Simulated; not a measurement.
**AlNH (quartet): one geometry, many settings at distance N2–H3 = 0.804 Å**

Aim: run AlNH (quartet) at one geometry under a spread of methods and options, and see what each costs and gives.

The runs use an electronic-structure code, Gaussian basis; the settings change from run to run.

20 further runs of the same task are left out: 6 for a known fault of the program, 12 that didn't finish, 2 set aside as unsound or not needed.

## Step 1: The geometry

The geometry derives from a PBE0/def2-TZVP stationary point (not a proven minimum). One bond is set to the value named and the two fragments are kept rigid.

3 atoms, charge 0, spin multiplicity 4.

Atoms are counted from 1 here; the program's logs count them from 0.

Bond lengths: Al1–N2 1.909 Å, N2–H3 0.804 Å. Angles: Al1–N2–H3 108.4°.

## Step 2: CISD/def2-SVP

File in.yaml:

```yaml
crystal:
  periodic: [false, false, false]
  atoms:
    - {symbol: Al, position_ang: [0.000000, -0.036849, 0.687844]}
    - {symbol: N, position_ang: [0.000000, 0.115912, -1.215005]}
    - {symbol: H, position_ang: [0.000000, -0.624345, -1.528749]}
basis:
  gaussian: {orbitals: def2-SVP}
magnetization: {spin_polarized: false, initial_magnetization: 3}
correlation: {active_space: {ras: {orbitals: [3, 3, 25], electrons: 9, max_holes: 2, max_particles: 2}, fixed_orbitals: true}}
```

Run with:

```console
$ dft run in.yaml --threads 1 --pin off --events-out ev --progress --plain --max-ram 2393MiB
```

What it wrote:

```text
Functional definition: HF
  name "HF"
  cite "Fock, Z. Phys. 61, 126 (1930) doi:10.1007/BF01340294"
  parent pbe
  exchange = exact_x
  correlation = 0
349 factors; integrals over basis functions are off by at most 1.2e-3 eV
mean field evaluation 1: about -8070.6889 eV, gradient 1.6e1 eV
mean field evaluation 2: about -8070.6915 eV, gradient 1.6e1 eV
mean field evaluation 4: about -8071.7866 eV, gradient 3.6e0 eV
mean field evaluation 8: about -8071.9224 eV, gradient 1.5e-1 eV
mean field evaluation 16: about -8071.8143 eV, gradient 2.1e-2 eV
mean field evaluation 32: about -8071.8717 eV, gradient 7.2e-1 eV
mean field evaluation 64: about -8071.9152 eV, gradient 4.2e-1 eV
mean field evaluation 96: about -8071.8775 eV, gradient 1.3e0 eV
mean field -8071.92263398 eV, -296.6376854530 hartree, gradient 3.6e-6 eV, S^2 3.750000; 12 other end points of the search recorded, 0 dependent functions left out
reference -8071.92263398 eV, -296.6376854530 hartree; 12, 9 occupied and 25, 28 virtual orbitals, 349 factors
state -8076.59736279 eV, -296.8094785681 hartree
Total energy: -8076.59736279 eV, -296.8094785681 hartree
```

Wall time 1.7 s (1 thread of Arm Neoverse V2, shared host).

From the report: 39,191 determinants.

## Step 3: CASCI(3,5)/cc-pVDZ

File in.yaml:

```yaml
crystal:
  periodic: [false, false, false]
  atoms:
    - {symbol: Al, position_ang: [0.000000, -0.036849, 0.687844]}
    - {symbol: N, position_ang: [0.000000, 0.115912, -1.215005]}
    - {symbol: H, position_ang: [0.000000, -0.624345, -1.528749]}
basis:
  gaussian: {orbitals: cc-pVDZ}
magnetization: {spin_polarized: false, initial_magnetization: 3}
correlation: {active_space: {window: {electrons: 3, orbitals: 5}, fixed_orbitals: true}}
output: {forces: true}
```

The command is unchanged.

What it wrote, cut to the lines that bear on the results:

```text
Functional definition: HF
  name "HF"
  cite "Fock, Z. Phys. 61, 126 (1930) doi:10.1007/BF01340294"
  parent pbe
[...]
360 factors; integrals over basis functions are off by at most 8.7e-4 eV
[...]
mean field -8075.44233590 eV, -296.7670321130 hartree, gradient 2.0e-6 eV, S^2 3.750000; 13 other end points of the search recorded, 0 dependent functions left out
reference -8075.44233590 eV, -296.7670321130 hartree; 12, 9 occupied and 25, 28 virtual orbitals, 360 factors
state -8075.44907210 eV, -296.7672796635 hartree
[...]
Total energy: -8075.44907210 eV, -296.7672796635 hartree
Atom 0 at     0.000000    -0.036849     0.687844 Å, force    -0.000000     0.171874    -0.409276 eV/Å
Atom 1 at     0.000000     0.115912    -1.215005 Å, force     0.000000    18.382242     8.630437 eV/Å
Atom 2 at     0.000000    -0.624345    -1.528749 Å, force     0.000000   -18.554116    -8.221160 eV/Å
Dipole moment:     0.000000    -0.243269     0.270689 e Å
```

It took 0.66 s on 1 thread of Arm Neoverse V2, shared host.

From the report: 6 determinants; active occupations 1.00, 1.00, 1.00, 0.00, 0.00.

## Step 4: CASSCF(9,7)/cc-pVDZ

File in.yaml:

```yaml
crystal:
  periodic: [false, false, false]
  atoms:
    - {symbol: Al, position_ang: [0.000000, -0.036849, 0.687844]}
    - {symbol: N, position_ang: [0.000000, 0.115912, -1.215005]}
    - {symbol: H, position_ang: [0.000000, -0.624345, -1.528749]}
basis:
  gaussian: {orbitals: cc-pVDZ, fitting: {mean_field: def2-universal-jkfit}}
magnetization: {spin_polarized: false, initial_magnetization: 3}
correlation: {active_space: {window: {electrons: 9, orbitals: 7}}}
```

Same command.

What it wrote:

```text
Functional definition: HF
  name "HF"
  cite "Fock, Z. Phys. 61, 126 (1930) doi:10.1007/BF01340294"
  parent pbe
  exchange = exact_x
  correlation = 0
223 factors; integrals over basis functions are off by at most 1.4e-1 eV
mean field evaluation 1: about -8074.1702 eV, gradient 1.6e1 eV
mean field evaluation 2: about -8074.8494 eV, gradient 9.7e0 eV
mean field evaluation 4: about -8075.3861 eV, gradient 1.4e0 eV
mean field evaluation 8: about -8075.4420 eV, gradient 2.1e-6 eV
mean field evaluation 16: about -8074.5089 eV, gradient 1.4e-6 eV
mean field evaluation 32: about -8075.4119 eV, gradient 2.0e-1 eV
mean field evaluation 64: about -8074.1697 eV, gradient 1.6e1 eV
mean field -8075.44196243 eV, -296.7670183882 hartree, gradient 2.1e-6 eV, S^2 3.750000; 13 other end points of the search recorded, 0 dependent functions left out
reference -8075.44196243 eV, -296.7670183882 hartree; 12, 9 occupied and 25, 28 virtual orbitals, 223 factors
state -8076.02629920 eV, -296.7884923684 hartree
Total energy: -8076.02629920 eV, -296.7884923684 hartree
```

Run time: 2 s. Hardware: 1 thread of Arm Neoverse V2, shared host.

From the report: 245 determinants; active occupations 2.00, 2.00, 1.97, 1.00, 1.00, 1.00, 0.03.

## Step 5: CCSDT(Q)/B on UHF/6-31G

File in.yaml:

```yaml
crystal:
  periodic: [false, false, false]
  atoms:
    - {symbol: Al, position_ang: [0.000000, -0.036849, 0.687844]}
    - {symbol: N, position_ang: [0.000000, 0.115912, -1.215005]}
    - {symbol: H, position_ang: [0.000000, -0.624345, -1.528749]}
basis:
  gaussian: {orbitals: 6-31G}
magnetization: {spin_polarized: true, initial_magnetization: 3}
correlation: {method: ccsdt_q_b, electrons: valence, diis_vectors: 2}
accuracy: high
```

Launched as before.

What it wrote, cut to the lines that bear on the results:

```text
Functional definition: HF
  name "HF"
  cite "Fock, Z. Phys. 61, 126 (1930) doi:10.1007/BF01340294"
  parent pbe
[...]
542 factors; integrals over basis functions are off by at most 3.8e-9 eV
[...]
mean field -8074.14890252 eV, -296.7194993129 hartree, gradient 5.8e-8 eV, S^2 3.773457; 17 other end points of the search recorded, 0 dependent functions left out
determinant -8074.14890252 eV, -296.7194993129 hartree, with singles and doubles -8077.02949087 eV, -296.8253589823 hartree
determinant -8074.04515798 eV, -296.7156867714 hartree, with singles and doubles -8076.91139322 eV, -296.8210189735 hartree
determinant -8073.30740081 eV, -296.6885746956 hartree, with singles and doubles -8076.22608138 eV, -296.7958342279 hartree
determinant -8072.79099196 eV, -296.6695970203 hartree, with singles and doubles -8075.53961221 eV, -296.7706069513 hartree
determinant -8071.31443940 eV, -296.6153347145 hartree, with singles and doubles -8074.38613876 eV, -296.7282175838 hartree
determinant -8074.14890252 eV, -296.7194993129 hartree, with singles and doubles -8077.03118558 eV, -296.8254212615 hartree
determinant -8074.04515798 eV, -296.7156867714 hartree, with singles and doubles -8076.91953921 eV, -296.8213183333 hartree
6 core orbitals not correlated: weight in the atoms' cores, before any rotation towards them, 1.000 or more for the frozen orbitals, at most 0.000 for the correlated occupied ones
reference -8074.14890252 eV, -296.7194993129 hartree; 6, 3 occupied and 12, 15 virtual orbitals, 542 factors
second order -2.42326706 eV of doubles, -0.00000000 eV of singles
cycle   1  -2.66852832 eV  change   -2.5e-1 eV  update   6.7e-2
[...]
cycle  81  -2.95810866 eV  change  -4.1e-10 eV  update   1.0e-9
perturbative correction -0.00623638 eV, -0.0002291827 hartree
Total energy: -8077.11324756 eV, -296.8284369837 hartree
```

Run time: 4.8 s. Hardware: 1 thread of Arm Neoverse V2, shared host.

From the report: ⟨S²⟩ of the determinant 3.773 (pure quartet: 3.75); correlation -2.9643 eV; T1 0.027; largest double amplitude 0.06.

## Step 6: BCCD/6-31G

File in.yaml:

```yaml
crystal:
  periodic: [false, false, false]
  atoms:
    - {symbol: Al, position_ang: [0.000000, -0.036849, 0.687844]}
    - {symbol: N, position_ang: [0.000000, 0.115912, -1.215005]}
    - {symbol: H, position_ang: [0.000000, -0.624345, -1.528749]}
basis:
  gaussian: {orbitals: 6-31G}
magnetization: {spin_polarized: false, initial_magnetization: 3}
hamiltonian: {xc: {name: B3LYP}}
correlation: {method: bccd, electrons: valence}
scf: {lower_state_search: off}
output: {forces: true}
```

The command is unchanged.

What it wrote, cut to the lines that bear on the results:

```text
Functional definition: B3LYP
  name "B3LYP"
  cite "Stephens, Devlin, Chabalowski & Frisch, J. Phys. Chem. 98, 11623 (1994) doi:10.1021/j100096a001"
  cite "Becke, Phys. Rev. A 38, 3098 (1988) doi:10.1103/PhysRevA.38.3098"
  cite "Lee, Yang & Parr, Phys. Rev. B 37, 785 (1988) doi:10.1103/PhysRevB.37.785"
  cite "Vosko, Wilk & Nusair, Can. J. Phys. 58, 1200 (1980) doi:10.1139/p80-159"
[...]
302 factors; integrals over basis functions are off by at most 2.9e-4 eV
[...]
mean field -8095.86365827 eV, -297.5175018678 hartree, gradient 7.5e-6 eV, S^2 3.750000; 0 other end points of the search recorded, 0 dependent functions left out
6 core orbitals not correlated: weight in the atoms' cores, before any rotation towards them, 1.000 or more for the frozen orbitals, at most 0.000 for the correlated occupied ones
reference -8073.66628354 eV, -296.7017633927 hartree; 6, 3 occupied and 12, 15 virtual orbitals, 302 factors
second order -2.74400342 eV of doubles, -0.26299043 eV of singles
cycle   1  -3.13240886 eV  change   -1.3e-1 eV  update   6.5e-2
[...]
cycle  21  -3.29537056 eV  change    2.5e-8 eV  update   5.0e-8
[...]
Total energy: -8076.96165411 eV, -296.8228660272 hartree
Atom 0 at     0.000000    -0.036849     0.687844 Å, force     0.000000     0.174049     1.467371 eV/Å
Atom 1 at     0.000000     0.115912    -1.215005 Å, force    -0.000000    19.069955     7.439046 eV/Å
Atom 2 at     0.000000    -0.624345    -1.528749 Å, force     0.000000   -19.244004    -8.906417 eV/Å
Dipole moment:     0.000000    -0.251832     0.172899 e Å
Checks for a lower state left out: starts, cluster_reference, orbital_swaps, neighbouring_geometries, increment
```

Wall time 1.9 s (1 thread of Arm Neoverse V2, shared host).

From the report: correlation -3.2954 eV; largest double amplitude 0.05.

## Step 7: HF/def2-mTZVP

File in.yaml:

```yaml
crystal:
  periodic: [false, false, false]
  atoms:
    - {symbol: Al, position_ang: [0.000000, -0.036849, 0.687844]}
    - {symbol: N, position_ang: [0.000000, 0.115912, -1.215005]}
    - {symbol: H, position_ang: [0.000000, -0.624345, -1.528749]}
basis:
  gaussian: {orbitals: def2-mTZVP}
magnetization: {spin_polarized: true, initial_magnetization: 3}
hamiltonian: {xc: hf}
output: {orbitals: {seedname: orbitals}}
```

Same command.

What it wrote, cut to the lines that bear on the results:

```text
Functional definition: HF
  name "HF"
  cite "Fock, Z. Phys. 61, 126 (1930) doi:10.1007/BF01340294"
  parent pbe
[...]
382 factors; integrals over basis functions are off by at most 1.1e-3 eV
[...]
mean field -8076.08845795 eV, -296.7907766604 hartree, gradient 5.0e-6 eV, S^2 3.771874; 4 other end points of the search recorded, 0 dependent functions left out
reference -8076.08845795 eV, -296.7907766604 hartree; 12, 9 occupied and 32, 35 virtual orbitals, 382 factors
Total energy: -8076.08845795 eV, -296.7907766604 hartree
```

Wall time 0.69 s (1 thread of Arm Neoverse V2, shared host).

From the report: ⟨S²⟩ of the determinant 3.772 (pure quartet: 3.75).

## Step 8: CCSDT(Q)/B/STO-3G

Changes to in.yaml since step 7:

```diff
@@ -7,5 +7,6 @@
 basis:
-  gaussian: {orbitals: def2-mTZVP}
+  gaussian: {orbitals: STO-3G}
 magnetization: {spin_polarized: true, initial_magnetization: 3}
-hamiltonian: {xc: hf}
-output: {orbitals: {seedname: orbitals}}
+hamiltonian: {xc: {name: PBE}, pseudopotentials: {relativity: none}}
+correlation: {method: ccsdt_q_b, electrons: outside_noble_gas}
+accuracy: high
```

The command is unchanged.

What it wrote, cut to the lines that bear on the results:

```text
Functional definition: PBE
  name "PBE"
  cite "Perdew, Burke & Ernzerhof, Phys. Rev. Lett. 77, 3865 (1996) doi:10.1103/PhysRevLett.77.3865"
  parent pbe
[...]
246 factors; integrals over basis functions are off by at most 1.5e-8 eV
[...]
mean field -7987.60445904 eV, -293.5390496771 hartree, gradient 4.9e-9 eV, S^2 3.752034; 9 other end points of the search recorded, 0 dependent functions left out
6 core orbitals not correlated: weight in the atoms' cores, before any rotation towards them, 0.999 or more for the frozen orbitals, at most 0.000 for the correlated occupied ones
reference -7973.48959352 eV, -293.0203379365 hartree; 6, 3 occupied and 3, 6 virtual orbitals, 246 factors
second order -1.00109550 eV of doubles, -0.21724684 eV of singles
cycle   1  -1.35630539 eV  change   -1.5e-1 eV  update   5.6e-2
[...]
cycle  33  -1.56728066 eV  change   6.4e-10 eV  update  6.4e-10
perturbative correction -0.00008387 eV, -0.0000030822 hartree
Total energy: -7975.05695805 eV, -293.0779375205 hartree
```

Wall time 5.5 s (1 thread of Arm Neoverse V2, shared host).

From the report: ⟨S²⟩ of the determinant 3.752 (pure quartet: 3.75); correlation -1.5674 eV; T1 0.028; largest double amplitude 0.09. The orbitals are Kohn-Sham ones, so correlation energy and T1 don't compare with those on Hartree-Fock orbitals.

## Step 9: CASSCF(5,5)/6-31G

File in.yaml:

```yaml
crystal:
  periodic: [false, false, false]
  atoms:
    - {symbol: Al, position_ang: [0.000000, -0.036849, 0.687844]}
    - {symbol: N, position_ang: [0.000000, 0.115912, -1.215005]}
    - {symbol: H, position_ang: [0.000000, -0.624345, -1.528749]}
basis:
  gaussian: {orbitals: 6-31G}
magnetization: {spin_polarized: false, initial_magnetization: 3}
correlation: {active_space: {window: {electrons: 5, orbitals: 5}, states: [{multiplicity: 4, weights: [1, 0.5]}], root: 1}}
```

Launched as before.

What it wrote:

```text
Functional definition: HF
  name "HF"
  cite "Fock, Z. Phys. 61, 126 (1930) doi:10.1007/BF01340294"
  parent pbe
  exchange = exact_x
  correlation = 0
511 factors; integrals over basis functions are off by at most 1.3e-7 eV
mean field evaluation 1: about -8072.8725 eV, gradient 1.5e1 eV
mean field evaluation 2: about -8072.8750 eV, gradient 1.6e1 eV
mean field evaluation 4: about -8073.8973 eV, gradient 3.6e0 eV
mean field evaluation 8: about -8074.0190 eV, gradient 3.0e-1 eV
mean field evaluation 16: about -8073.3785 eV, gradient 4.5e0 eV
mean field evaluation 32: about -8073.2716 eV, gradient 1.8e-6 eV
mean field evaluation 64: about -8073.9682 eV, gradient 9.5e-1 eV
mean field evaluation 96: about -8073.9042 eV, gradient 4.4e-2 eV
mean field -8074.02185812 eV, -296.7148305174 hartree, gradient 1.5e-6 eV, S^2 3.750000; 13 other end points of the search recorded, 0 dependent functions left out
reference -8074.02185812 eV, -296.7148305174 hartree; 12, 9 occupied and 12, 15 virtual orbitals, 511 factors
state -8074.12309453 eV, -296.7185508868 hartree
state -8073.99006651 eV, -296.7136621974 hartree
Total energy: -8073.99006651 eV, -296.7136621974 hartree
```

Run time: 0.6 s. Hardware: 1 thread of Arm Neoverse V2, shared host.

From the report: 25 determinants; active occupations (of the averaged states) 1.99, 1.00, 1.00, 0.67, 0.34.

## Step 10: CASSCF(5,5)/6-31G

Changes to in.yaml since step 9:

```diff
@@ -9,2 +9,3 @@
 magnetization: {spin_polarized: false, initial_magnetization: 3}
-correlation: {active_space: {window: {electrons: 5, orbitals: 5}, states: [{multiplicity: 4, weights: [1, 0.5]}], root: 1}}
+correlation: {active_space: {window: {electrons: 5, orbitals: 5}}}
+output: {forces: true}
```

Launched as before.

What it wrote, cut to the lines that bear on the results:

```text
Functional definition: HF
  name "HF"
  cite "Fock, Z. Phys. 61, 126 (1930) doi:10.1007/BF01340294"
  parent pbe
[...]
302 factors; integrals over basis functions are off by at most 2.9e-4 eV
[...]
mean field -8074.02178446 eV, -296.7148278103 hartree, gradient 1.2e-6 eV, S^2 3.750000; 13 other end points of the search recorded, 0 dependent functions left out
reference -8074.02178446 eV, -296.7148278103 hartree; 12, 9 occupied and 12, 15 virtual orbitals, 302 factors
state -8074.56275055 eV, -296.7347079475 hartree
[...]
Total energy: -8074.56275055 eV, -296.7347079475 hartree
Atom 0 at     0.000000    -0.036849     0.687844 Å, force     0.000000     0.214105     1.368697 eV/Å
Atom 1 at     0.000000     0.115912    -1.215005 Å, force    -0.000000    18.006723     7.186667 eV/Å
Atom 2 at     0.000000    -0.624345    -1.528749 Å, force    -0.000000   -18.220828    -8.555365 eV/Å
Dipole moment:     0.026767    -0.303605     0.293400 e Å
```

Wall time 1.1 s (1 thread of Arm Neoverse V2, shared host).

From the report: 25 determinants; active occupations 1.97, 1.00, 1.00, 1.00, 0.03.

## Step 11: The runs in one table

Where basis and cores are those of an earlier FCI/6-31G run (-8077.1126 eV), and the state is the same kind, the miss against it is given.

```csv
level,correlated,functions,energy (eV),from FCI (meV),time
CISD/def2-SVP,outside noble gas,37,-8076.5974,,1.7 s
"CASCI(3,5)/cc-pVDZ",,37,-8075.4491,,0.66 s
"CASSCF(9,7)/cc-pVDZ",,37,-8076.0263,,2 s
CCSDT(Q)/B on UHF/6-31G,valence,24,-8077.1132,-0.6,4.8 s
BCCD/6-31G (on B3LYP orbitals),valence,24,-8076.9617,150.9,1.9 s
HF/def2-mTZVP,,44,-8076.0885,,0.69 s
CCSDT(Q)/B/STO-3G (on PBE orbitals),outside noble gas,15,-7975.0570,,5.5 s
"CASSCF(5,5)/6-31G (excited root 1 of an average)",,24,-8073.9901,,0.6 s
"CASSCF(5,5)/6-31G",,24,-8074.5628,2549.9,1.1 s
```

## Step 12: Summary of results

| quantity | value |
| --- | --- |
| runs | 9 |
| quickest | CASSCF(5,5)/6-31G (excited root 1 of an average), 0.6 s |
| slowest | CCSDT(Q)/B/STO-3G (on PBE orbitals), 5.5 s |

What this shows: Total energies in different bases, with other cores or another treatment of relativity can't be set against each other. CCSDT(Q)/B/STO-3G (on PBE orbitals) took 9 times as long as CASSCF(5,5)/6-31G (excited root 1 of an average); the jobs differ in more than the method. Among the correlated runs with a miss given, it spans -1 to +151 meV. Hartree-Fock, CASSCF and CASCI lack dynamic correlation by design. Cores frozen from Kohn-Sham orbitals shift the total energy.
